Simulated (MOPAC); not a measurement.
Input file for MOPAC: PM3 on NH3 (SMILES N).

```
PM3 1SCF PRECISE CHARGE=0 THREADS=1
H3N

N      0.00620493 1     0.16351925 1     0.32505388 1
H     -0.77720639 1    -0.46070694 1     0.17008968 1
H     -0.19302844 1     1.03169110 1    -0.15879122 1
H      0.82113218 1    -0.25261076 1    -0.11110566 1
```

The log:

```
*******************************************************************************
 **                                                                           **
 **                              MOPAC v23.2.5                                **
 **                                                                           **
 *******************************************************************************
 ** MOPAC's Digital Object Identifier: https://doi.org/10.5281/zenodo.6511958 **
 **                                                                           **
 ** Please cite the open-source release paper for use of this MOPAC version:  **
 ** J. E. Moussa and J. J. P. Stewart (2026)                                  **
 ** MOPAC: An open-source semiempirical molecular orbital program             **
 ** J. Open Source Softw., 11(119), 8025, https://doi.org/10.21105/joss.08025 **
 *******************************************************************************

                              PM3 CALCULATION RESULTS

 *******************************************************************************
 *  PM3        - The PM3 Hamiltonian to be used
 *
 *
 *
 *                 CHARGE ON SYSTEM = 0
 *
 *
 *
 *  PRECISE    - TIGHTER CRITERIA TO BE USED
 *  1SCF       - DO 1 SCF AND THEN STOP
 *  THREADS=1  - MULTI-THREADING NOT USED
 *  T=         - A TIME OF 172800.0 SECONDS REQUESTED
 *  DUMP=N     - RESTART FILE WRITTEN EVERY 7200.0 SECONDS REQUESTED
 *******************************************************************************
PM3 1SCF PRECISE CHARGE=0 THREADS=1
 H3N

   ATOM   CHEMICAL          X               Y               Z
  NUMBER   SYMBOL      (ANGSTROMS)     (ANGSTROMS)     (ANGSTROMS)

     1       N          0.00620493  *   0.16351925  *   0.32505388  *
     2       H         -0.77720639  *  -0.46070694  *   0.17008968  *
     3       H         -0.19302844  *   1.03169110  *  -0.15879122  *
     4       H          0.82113218  *  -0.25261076  *  -0.11110566  *



          CARTESIAN COORDINATES

    NO.       ATOM           X           Y           Z

     1         N          0.0062      0.1635      0.3251
     2         H         -0.7772     -0.4607      0.1701
     3         H         -0.1930      1.0317     -0.1588
     4         H          0.8211     -0.2526     -0.1111

  H: (PM3): J. J. P. STEWART, J. COMP. CHEM. 10, 209 (1989).
  N: (PM3): J. J. P. STEWART, J. COMP. CHEM. 10, 209 (1989).

           Empirical Formula: H3 N  =     4 atoms



      MOLECULAR POINT GROUP   :   C3v


      RHF CALCULATION, NO. OF DOUBLY OCCUPIED LEVELS = 4


 -------------------------------------------------------------------------------
 PM3 1SCF PRECISE CHARGE=0 THREADS=1
 H3N



     1SCF WAS SPECIFIED, SO BFGS WAS NOT USED
     SCF FIELD WAS ACHIEVED


                              PM3 CALCULATION
                                                       MOPAC v23.2.5 Linux




          FINAL HEAT OF FORMATION =         -2.76169 KCAL/MOL =     -11.55491 KJ/MOL


          COSMO AREA              =         47.81 SQUARE ANGSTROMS
          COSMO VOLUME            =         30.05 CUBIC ANGSTROMS

          IONIZATION POTENTIAL    =          9.742135 EV
          HOMO LUMO ENERGIES (EV) =         -9.742  3.259
          NO. OF FILLED LEVELS    =          4
          MOLECULAR WEIGHT        =         17.0304         POINT GROUP:  C3v

          MOLECULAR DIMENSIONS (Angstroms)

            Atom       Atom       Distance
            H     4    H     3     1.63714
            H     3    H     2     1.41662
            H     2    N     1     0.36717


          SCF CALCULATIONS        =          1





   ATOM   CHEMICAL          X               Y               Z
  NUMBER   SYMBOL      (ANGSTROMS)     (ANGSTROMS)     (ANGSTROMS)

     1       N          0.00620493  *   0.16351925  *   0.32505388  *
     2       H         -0.77720639  *  -0.46070694  *   0.17008968  *
     3       H         -0.19302844  *   1.03169110  *  -0.15879122  *
     4       H          0.82113218  *  -0.25261076  *  -0.11110566  *

                             CARTESIAN COORDINATES

   1    N        0.006204930     0.163519250     0.325053880
   2    H       -0.777206390    -0.460706940     0.170089680
   3    H       -0.193028440     1.031691100    -0.158791220
   4    H        0.821132180    -0.252610760    -0.111105660


           Empirical Formula: H3 N  =     4 atoms



      MOLECULAR POINT GROUP   :   C3v


                  EIGENVALUES
 -28.56742 -15.02647 -15.02088  -9.74213   3.25917   5.22564   5.22877


              NET ATOMIC CHARGES AND DIPOLE CONTRIBUTIONS

  ATOM NO.   TYPE          CHARGE      No. of ELECS.   s-Pop       p-Pop
    1          N           0.000588        4.9994     1.43138     3.56803
    2          H          -0.000283        1.0003     1.00028
    3          H          -0.000160        1.0002     1.00016
    4          H          -0.000144        1.0001     1.00014
 DIPOLE           X         Y         Z       TOTAL
 POINT-CHG.     0.001     0.000     0.001     0.001
 HYBRID        -0.238    -0.245    -1.531     1.569
 SUM           -0.237    -0.244    -1.530     1.568


          ATOMIC ORBITAL ELECTRON POPULATIONS

     Atom    s        px        py        pz
    1  N   1.43138   0.99216   0.99300   1.58287
    2  H   1.00028
    3  H   1.00016
    4  H   1.00014

 **********************
 *                    *
 * JOB ENDED NORMALLY *
 *                    *
 **********************




 == MOPAC DONE ==
```

The run finished.

Cost: roughly 0.020 core-seconds.
